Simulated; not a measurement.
# NH3− (doublet): the correlation ladder, aug-cc-pVDZ

Aim: climb from Hartree-Fock through coupled cluster for NH3− (doublet) at one geometry and basis, and see what each rung misses.

Computed with an electronic-structure code, Gaussian basis. Level: aug-cc-pVDZ, core rule «outside noble gas», up to 1 orbitals frozen.

Plan: UHF; CCSD(T) on ROHF; CCSD(T) on UHF; BCCD(T) on ROHF; CISD as a restricted active space (open shells left free, so some higher excitations enter); CCSDT(Q) on ROHF; CCSDT(Q) on UHF.

26 further runs of the same task are left out: 7 for a known fault of the program, 9 that didn't finish, 10 set aside as unsound or not needed. Runs told in other sessions of the task aren't counted.

### 1 The geometry

The geometry is a PBE0/def2-TZVPD stationary point (not a proven minimum).

4 atoms, charge -1, spin multiplicity 2.

Atoms are counted from 1 here; the program's logs count them from 0.

Bond lengths: N1–H2 1.023 Å, N1–H3 1.023 Å, N1–H4 1.023 Å. Angles: H2–N1–H3 105.5°, H2–N1–H4 105.5°, H3–N1–H4 105.5°.

In the tables R marks a restricted open-shell determinant and U an unrestricted one; energies count from the table's Hartree-Fock row.

### 2 UHF

Input file in.yaml:

```yaml
crystal:
  periodic: [false, false, false]
  atoms:
    - {symbol: N, position_ang: [0.001986, 0.002583, -0.071414]}
    - {symbol: H, position_ang: [0.931127, -0.002562, 0.357291]}
    - {symbol: H, position_ang: [-0.488328, 0.797474, 0.346746]}
    - {symbol: H, position_ang: [-0.470402, -0.830804, 0.288354]}
basis:
  gaussian: {orbitals: aug-cc-pVDZ}
total_charge: -1
magnetization: {spin_polarized: true, initial_magnetization: 1}
hamiltonian: {xc: hf}
output: {orbitals: {seedname: orbitals}}
```

Run with:

```console
> dft run in.yaml --threads 1 --pin off --events-out ev --progress --plain --max-ram 2393MiB
```

Standard output:

```text
Functional definition: HF
  name "HF"
  cite "Fock, Z. Phys. 61, 126 (1930) doi:10.1007/BF01340294"
  parent pbe
  exchange = exact_x
  correlation = 0
495 factors; their error is unknown
mean field evaluation 1: about -1526.8968 eV, gradient 1.4e1 eV
mean field evaluation 2: about -1528.1322 eV, gradient 7.7e0 eV
mean field evaluation 4: about -1528.4152 eV, gradient 5.7e-1 eV
mean field evaluation 8: about -1528.4232 eV, gradient 1.3e-1 eV
mean field evaluation 16: about -1528.0991 eV, gradient 2.0e0 eV
mean field evaluation 32: about -1528.2859 eV, gradient 6.2e-1 eV
mean field evaluation 64: about -1528.4497 eV, gradient 1.1e-1 eV
mean field -1528.44974366 eV, -56.1694920590 hartree, gradient 2.1e-5 eV, S^2 0.750507; 2 other end points of the search recorded, 0 dependent functions left out
reference -1528.44974366 eV, -56.1694920590 hartree; 6, 5 occupied and 44, 45 virtual orbitals, 495 factors
Total energy: -1528.44974366 eV, -56.1694920590 hartree
```

It took 0.36 s on 1 thread of Intel Xeon at 2.80GHz, shared host.

From the report: ⟨S²⟩ of the determinant 0.751 (pure doublet: 0.75).

### 3 CCSD(T) on ROHF

in.yaml: that of step 2 with these lines changed.

```diff
@@ -10,4 +10,3 @@
 total_charge: -1
-magnetization: {spin_polarized: true, initial_magnetization: 1}
-hamiltonian: {xc: hf}
-output: {orbitals: {seedname: orbitals}}
+magnetization: {spin_polarized: false, initial_magnetization: 1}
+correlation: {method: ccsd_t, electrons: outside_noble_gas}
```

The command is unchanged.

Standard output, cut to the lines that bear on the results:

```text
Functional definition: HF
  name "HF"
  cite "Fock, Z. Phys. 61, 126 (1930) doi:10.1007/BF01340294"
  parent pbe
[...]
479 factors; integrals over basis functions are off by at most 7.5e-4 eV
[...]
mean field -1528.44704968 eV, -56.1693930571 hartree, gradient 1.2e-6 eV, S^2 0.750000; 9 other end points of the search recorded, 0 dependent functions left out
[...]
determinant -1528.44704968 eV, -56.1693930571 hartree, with singles and doubles -1534.49962839 eV, -56.3918212220 hartree
determinant -1527.78108809 eV, -56.1449194201 hartree, with singles and doubles -1533.71838865 eV, -56.3631111913 hartree
determinant -1527.78039635 eV, -56.1448939992 hartree, with singles and doubles -1533.71827786 eV, -56.3631071199 hartree
determinant -1525.34958077 eV, -56.0555631741 hartree, with singles and doubles -1531.40179839 eV, -56.2779780694 hartree
1 core orbitals not correlated: weight in the atoms' cores, before any rotation towards them, 1.000 or more for the frozen orbitals, at most 0.000 for the correlated occupied ones
reference -1528.44704968 eV, -56.1693930571 hartree; 5, 4 occupied and 44, 45 virtual orbitals, 479 factors
second order -5.63175306 eV of doubles, -0.00166483 eV of singles
cycle   1  -6.03782644 eV  change   -1.7e-1 eV  update   2.2e-2
[...]
cycle   8  -6.05274904 eV  change   -3.6e-6 eV  update   9.9e-6
perturbative correction -0.17636532 eV, -0.0064813059 hartree
Total energy: -1534.67616404 eV, -56.3983087876 hartree
```

Wall time 3.7 s (1 thread of Intel Xeon at 2.80GHz, shared host).

From the report: correlation -6.2291 eV; T1 0.019; largest double amplitude 0.03.

### 4 CCSD(T) on UHF

in.yaml: that of step 3 with these lines changed.

```diff
@@ -10,3 +10,3 @@
 total_charge: -1
-magnetization: {spin_polarized: false, initial_magnetization: 1}
+magnetization: {spin_polarized: true, initial_magnetization: 1}
 correlation: {method: ccsd_t, electrons: outside_noble_gas}
```

Same command.

Standard output, cut to the lines that bear on the results:

```text
Functional definition: HF
  name "HF"
  cite "Fock, Z. Phys. 61, 126 (1930) doi:10.1007/BF01340294"
  parent pbe
[...]
479 factors; integrals over basis functions are off by at most 7.5e-4 eV
[...]
mean field -1528.44980325 eV, -56.1694942488 hartree, gradient 1.2e-6 eV, S^2 0.750507; 8 other end points of the search recorded, 0 dependent functions left out
determinant -1528.44980325 eV, -56.1694942488 hartree, with singles and doubles -1534.49824323 eV, -56.3917703185 hartree
determinant -1527.78147685 eV, -56.1449337067 hartree, with singles and doubles -1533.71843268 eV, -56.3631128093 hartree
determinant -1527.78077768 eV, -56.1449080126 hartree, with singles and doubles -1533.71833464 eV, -56.3631092065 hartree
determinant -1525.35767006 eV, -56.0558604501 hartree, with singles and doubles -1531.40275178 eV, -56.2780131058 hartree
1 core orbitals not correlated: weight in the atoms' cores, before any rotation towards them, 1.000 or more for the frozen orbitals, at most 0.000 for the correlated occupied ones
reference -1528.44980325 eV, -56.1694942488 hartree; 5, 4 occupied and 44, 45 virtual orbitals, 479 factors
second order -5.63242880 eV of doubles, -0.00000000 eV of singles
cycle   1  -6.03492746 eV  change   -1.7e-1 eV  update   2.2e-2
[...]
cycle   8  -6.05004480 eV  change   -3.3e-6 eV  update   9.6e-6
perturbative correction -0.17638697 eV, -0.0064821016 hartree
Total energy: -1534.67623502 eV, -56.3983113960 hartree
```

Wall time 3.1 s (1 thread of Intel Xeon at 2.80GHz, shared host).

From the report: ⟨S²⟩ of the determinant 0.751 (pure doublet: 0.75); correlation -6.2264 eV; T1 0.018; largest double amplitude 0.03.

### 5 BCCD(T) on ROHF

in.yaml: that of step 4 with these lines changed.

```diff
@@ -10,3 +10,3 @@
 total_charge: -1
-magnetization: {spin_polarized: true, initial_magnetization: 1}
-correlation: {method: ccsd_t, electrons: outside_noble_gas}
+magnetization: {spin_polarized: false, initial_magnetization: 1}
+correlation: {method: bccd_t, electrons: outside_noble_gas}
```

The command is unchanged.

Standard output, cut to the lines that bear on the results:

```text
Functional definition: HF
  name "HF"
  cite "Fock, Z. Phys. 61, 126 (1930) doi:10.1007/BF01340294"
  parent pbe
[...]
479 factors; integrals over basis functions are off by at most 7.5e-4 eV
[...]
mean field -1528.44704968 eV, -56.1693930571 hartree, gradient 1.2e-6 eV, S^2 0.750000; 9 other end points of the search recorded, 0 dependent functions left out
[...]
determinant -1528.44704968 eV, -56.1693930571 hartree, with singles and doubles -1534.49962839 eV, -56.3918212220 hartree
determinant -1527.78108809 eV, -56.1449194201 hartree, with singles and doubles -1533.71838865 eV, -56.3631111913 hartree
determinant -1527.78039635 eV, -56.1448939992 hartree, with singles and doubles -1533.71827786 eV, -56.3631071199 hartree
determinant -1525.34958077 eV, -56.0555631741 hartree, with singles and doubles -1531.40179839 eV, -56.2779780694 hartree
1 core orbitals not correlated: weight in the atoms' cores, before any rotation towards them, 1.000 or more for the frozen orbitals, at most 0.000 for the correlated occupied ones
reference -1528.44704968 eV, -56.1693930571 hartree; 5, 4 occupied and 44, 45 virtual orbitals, 479 factors
second order -5.63175306 eV of doubles, -0.00166483 eV of singles
cycle   1  -6.03324201 eV  change   -1.7e-1 eV  update   2.3e-2
[...]
cycle   9  -6.04342492 eV  change    1.6e-6 eV  update   3.9e-6
perturbative correction -0.18623422 eV, -0.0068439813 hartree
Total energy: -1534.67670882 eV, -56.3983288077 hartree
```

Wall time 4.2 s (1 thread of Intel Xeon at 2.80GHz, shared host).

From the report: correlation -6.2297 eV; largest double amplitude 0.03.

### 6 CISD as a restricted active space (open shells left free, so some higher excitations enter)

in.yaml: that of step 5 with these lines changed.

```diff
@@ -11,2 +11,2 @@
 magnetization: {spin_polarized: false, initial_magnetization: 1}
-correlation: {method: bccd_t, electrons: outside_noble_gas}
+correlation: {active_space: {ras: {orbitals: [4, 1, 44], electrons: 9, max_holes: 2, max_particles: 2}, fixed_orbitals: true}}
```

The command is unchanged.

Standard output:

```text
Functional definition: HF
  name "HF"
  cite "Fock, Z. Phys. 61, 126 (1930) doi:10.1007/BF01340294"
  parent pbe
  exchange = exact_x
  correlation = 0
479 factors; integrals over basis functions are off by at most 7.5e-4 eV
mean field evaluation 1: about -1527.0185 eV, gradient 2.0e1 eV
mean field evaluation 2: about -1527.0190 eV, gradient 2.0e1 eV
mean field evaluation 4: about -1528.4225 eV, gradient 2.1e0 eV
mean field evaluation 8: about -1528.4470 eV, gradient 2.6e-4 eV
mean field evaluation 16: about -1528.3511 eV, gradient 4.2e0 eV
mean field evaluation 32: about -1528.3508 eV, gradient 4.2e0 eV
mean field -1528.44704968 eV, -56.1693930571 hartree, gradient 1.2e-6 eV, S^2 0.750000; 6 other end points of the search recorded, 0 dependent functions left out
reference -1528.44704968 eV, -56.1693930571 hartree; 6, 5 occupied and 44, 45 virtual orbitals, 479 factors
state -1534.19193571 eV, -56.3805137245 hartree
Total energy: -1534.19193571 eV, -56.3805137245 hartree
```

Run time: 3.2 s. Hardware: 1 thread of Intel Xeon at 2.80GHz, shared host.

From the report: 41,517 determinants.

### 7 CCSDT(Q) on ROHF

in.yaml: that of step 6 with these lines changed.

```diff
@@ -11,2 +11,2 @@
 magnetization: {spin_polarized: false, initial_magnetization: 1}
-correlation: {active_space: {ras: {orbitals: [4, 1, 44], electrons: 9, max_holes: 2, max_particles: 2}, fixed_orbitals: true}}
+correlation: {method: ccsdt_q, electrons: outside_noble_gas}
```

Same command.

Standard output:

```text
Functional definition: HF
  name "HF"
  cite "Fock, Z. Phys. 61, 126 (1930) doi:10.1007/BF01340294"
  parent pbe
  exchange = exact_x
  correlation = 0
838 factors; integrals over basis functions are off by at most 1.6e-7 eV
mean field evaluation 1: about -1527.0185 eV, gradient 2.0e1 eV
mean field evaluation 2: about -1527.0190 eV, gradient 2.0e1 eV
mean field evaluation 4: about -1528.4225 eV, gradient 2.1e0 eV
mean field evaluation 8: about -1528.4471 eV, gradient 2.6e-4 eV
mean field evaluation 16: about -1528.4214 eV, gradient 2.1e0 eV
mean field evaluation 32: about -1528.4423 eV, gradient 2.2e-1 eV
mean field evaluation 64: about -1527.7804 eV, gradient 2.3e-3 eV
mean field evaluation 96: about -1527.7804 eV, gradient 1.2e-4 eV
mean field evaluation 128: about -1528.4448 eV, gradient 1.5e-1 eV
mean field evaluation 160: about -1523.4717 eV, gradient 5.2e-2 eV
a density is far from that of the atoms, so the factors are made again for it
873 factors; integrals over basis functions are off by at most 9.7e-8 eV
mean field evaluation 192: about -1528.4457 eV, gradient 1.3e-1 eV
mean field evaluation 224: about -1528.4189 eV, gradient 9.3e-2 eV
mean field evaluation 256: about -1527.7551 eV, gradient 5.9e-1 eV
mean field evaluation 288: about -1525.3488 eV, gradient 1.0e-1 eV
mean field evaluation 320: about -1525.3493 eV, gradient 1.6e-1 eV
mean field -1528.44705421 eV, -56.1693932237 hartree, gradient 1.2e-6 eV, S^2 0.750000; 9 other end points of the search recorded, 0 dependent functions left out
mean field evaluation 352: about -1528.4416 eV, gradient 5.7e-1 eV
determinant -1528.44705421 eV, -56.1693932237 hartree, with singles and doubles -1534.49963234 eV, -56.3918213674 hartree
determinant -1527.78109581 eV, -56.1449197039 hartree, with singles and doubles -1533.71839552 eV, -56.3631114439 hartree
determinant -1527.78040323 eV, -56.1448942520 hartree, with singles and doubles -1533.71828495 eV, -56.3631073803 hartree
determinant -1525.34959164 eV, -56.0555635736 hartree, with singles and doubles -1531.40181077 eV, -56.2779785243 hartree
1 core orbitals not correlated: weight in the atoms' cores, before any rotation towards them, 1.000 or more for the frozen orbitals, at most 0.000 for the correlated occupied ones
reference -1528.44705421 eV, -56.1693932237 hartree; 5, 4 occupied and 44, 45 virtual orbitals, 873 factors
second order -5.63176092 eV of doubles, -0.00166485 eV of singles
cycle   1  -5.87710380 eV  change   -2.4e-1 eV  update   6.6e-2
cycle   2  -6.14140640 eV  change   -2.6e-1 eV  update   2.8e-2
cycle   3  -6.27345060 eV  change   -1.3e-1 eV  update   1.6e-2
cycle   4  -6.25145984 eV  change    2.2e-2 eV  update   5.2e-3
cycle   5  -6.23798136 eV  change    1.3e-2 eV  update   2.6e-3
cycle   6  -6.23949121 eV  change   -1.5e-3 eV  update   6.9e-4
cycle   7  -6.23998119 eV  change   -4.9e-4 eV  update   3.0e-4
cycle   8  -6.23982896 eV  change    1.5e-4 eV  update   1.0e-4
cycle   9  -6.23982094 eV  change    8.0e-6 eV  update   5.9e-5
cycle  10  -6.23985178 eV  change   -3.1e-5 eV  update   2.7e-5
cycle  11  -6.23982322 eV  change    2.9e-5 eV  update   1.3e-5
cycle  12  -6.23984128 eV  change   -1.8e-5 eV  update   6.1e-6
cycle  13  -6.23984158 eV  change   -3.1e-7 eV  update   2.1e-6
cycle  14  -6.23984276 eV  change   -1.2e-6 eV  update   9.5e-7
cycle  15  -6.23984282 eV  change   -6.5e-8 eV  update   3.1e-7
perturbative correction -0.01167100 eV, -0.0004289015 hartree
Total energy: -1534.69856804 eV, -56.3991321193 hartree
```

Wall time 51 s (1 thread of Intel Xeon at 2.80GHz, shared host); peak memory 0.58 GiB.

From the report: correlation -6.2515 eV; T1 0.019; largest double amplitude 0.03.

### 8 CCSDT(Q) on UHF

in.yaml: that of step 7 with these lines changed.

```diff
@@ -10,3 +10,3 @@
 total_charge: -1
-magnetization: {spin_polarized: false, initial_magnetization: 1}
+magnetization: {spin_polarized: true, initial_magnetization: 1}
 correlation: {method: ccsdt_q, electrons: outside_noble_gas}
```

Same command.

Standard output, cut to the lines that bear on the results:

```text
Functional definition: HF
  name "HF"
  cite "Fock, Z. Phys. 61, 126 (1930) doi:10.1007/BF01340294"
  parent pbe
[...]
838 factors; integrals over basis functions are off by at most 1.6e-7 eV
[...]
a density is far from that of the atoms, so the factors are made again for it
873 factors; integrals over basis functions are off by at most 9.7e-8 eV
[...]
mean field -1528.44980781 eV, -56.1694944167 hartree, gradient 1.2e-6 eV, S^2 0.750507; 9 other end points of the search recorded, 0 dependent functions left out
determinant -1528.44980781 eV, -56.1694944167 hartree, with singles and doubles -1534.49824703 eV, -56.3917704580 hartree
determinant -1527.78148457 eV, -56.1449339904 hartree, with singles and doubles -1533.71843924 eV, -56.3631130505 hartree
determinant -1527.78078539 eV, -56.1449082962 hartree, with singles and doubles -1533.71834113 eV, -56.3631094450 hartree
determinant -1525.35768112 eV, -56.0558608566 hartree, with singles and doubles -1531.40276339 eV, -56.2780135326 hartree
1 core orbitals not correlated: weight in the atoms' cores, before any rotation towards them, 1.000 or more for the frozen orbitals, at most 0.000 for the correlated occupied ones
reference -1528.44980781 eV, -56.1694944167 hartree; 5, 4 occupied and 44, 45 virtual orbitals, 873 factors
second order -5.63243666 eV of doubles, -0.00000000 eV of singles
cycle   1  -5.87532694 eV  change   -2.4e-1 eV  update   6.6e-2
[...]
cycle  15  -6.23708374 eV  change   -7.2e-8 eV  update   3.3e-7
perturbative correction -0.01211237 eV, -0.0004451214 hartree
Total energy: -1534.69900392 eV, -56.3991481378 hartree
```

Wall time 41 s (1 thread of Intel Xeon at 2.80GHz, shared host); peak memory 0.48 GiB.

From the report: ⟨S²⟩ of the determinant 0.751 (pure doublet: 0.75); correlation -6.2492 eV; T1 0.019; largest double amplitude 0.03.

### 9 The ladder

The yardstick is UCCSDT(Q), where the cluster series has nearly closed. Rows without a time are mean-field rows or come out of runs for another level: lower rungs of the coupled-cluster runs, or the Hartree-Fock search.

Differences are taken before rounding.

| method | energy from the lowest ROHF (kJ/mol) | from UCCSDT(Q) (kJ/mol) | time |
| --- | --- | --- | --- |
| ROHF | 0.0 | +603.2 |  |
| UHF | -0.3 | +603.0 |  |
| RMP2 | -543.5 | +59.7 |  |
| UMP2 | -543.7 | +59.5 |  |
| CISD | -554.3 | +48.9 | 3.2 s |
| RCCSD | -584.0 | +19.2 |  |
| UCCSD | -584.0 | +19.2 |  |
| RCCSD(T) | -601.0 | +2.2 | 3.7 s |
| UCCSD(T) | -601.0 | +2.2 | 3.1 s |
| BCCD(T) | -601.1 | +2.2 | 4.2 s |
| RCCSDT | -602.1 | +1.2 |  |
| UCCSDT | -602.1 | +1.2 |  |
| RCCSDT(Q) | -603.2 | 0.0 | 51 s |
| UCCSDT(Q) | -603.2 | 0 | 41 s |

Among the levels timed on like hardware and quicker than the yardstick, those that no quicker one beats, quickest first: UCCSD(T) (3.1 s, +2.2 kJ/mol); BCCD(T) (4.2 s, +2.2 kJ/mol).

### 10 Results

| quantity | value |
| --- | --- |
| UCCSDT(Q) from the ROHF energy | -6.2520 eV |
| RMP2 from UCCSDT(Q) | +59.7 kJ/mol |
| UMP2 from UCCSDT(Q) | +59.5 kJ/mol |
| RCCSD from UCCSDT(Q) | +19.2 kJ/mol |
| RCCSD(T) from UCCSDT(Q) | +2.2 kJ/mol |
| UCCSD(T) from UCCSDT(Q) | +2.2 kJ/mol |
| RCCSDT(Q) from UCCSDT(Q) | 0.0 kJ/mol |
| levels within 1 kcal/mol (43 meV) | RCCSD(T), UCCSD(T), BCCD(T), RCCSDT, UCCSDT, RCCSDT(Q) |
| T1 diagnostic | 0.019 |

**Reading.** RCCSD(T) lands +2.2 kJ/mol from the yardstick (0.4 % of the correlation energy). These misses are within one basis, not against nature; the frozen cores of restricted and unrestricted runs differ, which can shift their rows. The highest orbital lies above zero: the basis alone holds the extra electron.

With open shells the CI space here admits some higher excitations, so it is larger than plain CISD.

BCCD(T) reaches 2.2 kJ/mol from the reference in 4.2 s, where UCCSDT(Q) took 41 s; the quickest level in the cost chart, UCCSD(T), takes 3.1 s and misses by 2.2 kJ/mol.
